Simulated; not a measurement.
In the unnamed program at the LDA level (PAW), Na in the bcc (W type) structure (Im-3m) relaxes to a = 4.053 Å.

Electronic character: metallic (no gap).

An equation-of-state fit gives a bulk modulus of 9.1 GPa. The relaxed-ion elastic constants in GPa are C11 = 10.2, C12 = 8.6, C44 = 7.0. The elastic constants imply a Debye temperature near 171 K. The phonon dispersion is stable (no imaginary branch).

Measured, for comparison: a (Å) 4.214 [static lattice; 0 K; as given in Daniel Mejia-Rodriguez, S. B. Trickey, Physical review. B. (2018), arXiv:1807.09216] against 4.053; B₀ (GPa) 7.9 [static lattice; 0 K; as given in Daniel Mejia-Rodriguez, S. B. Trickey, Physical review. B. (2018), arXiv:1807.09216] against 9.1; C11 (GPa) 8.2 [temperature not stated; as given in arXiv:1601.06701] against 10.2. The calculation is for a static lattice.

The LDA relaxation kept the symmetry of its start. As this level gives no gap, shear constants depend on the k-mesh and smearing (Fermi–Dirac, 0.1 eV here). As this level gives no gap, phonon frequencies hold no LO–TO term and depend on the k-mesh and smearing (Fermi–Dirac, 0.1 eV here).

Potentials: the earlier of the program's two PAW sets. The files were generated under PBE; for other functionals the program regenerates the frozen cores, and for LDA and PBEsol the local potential too.
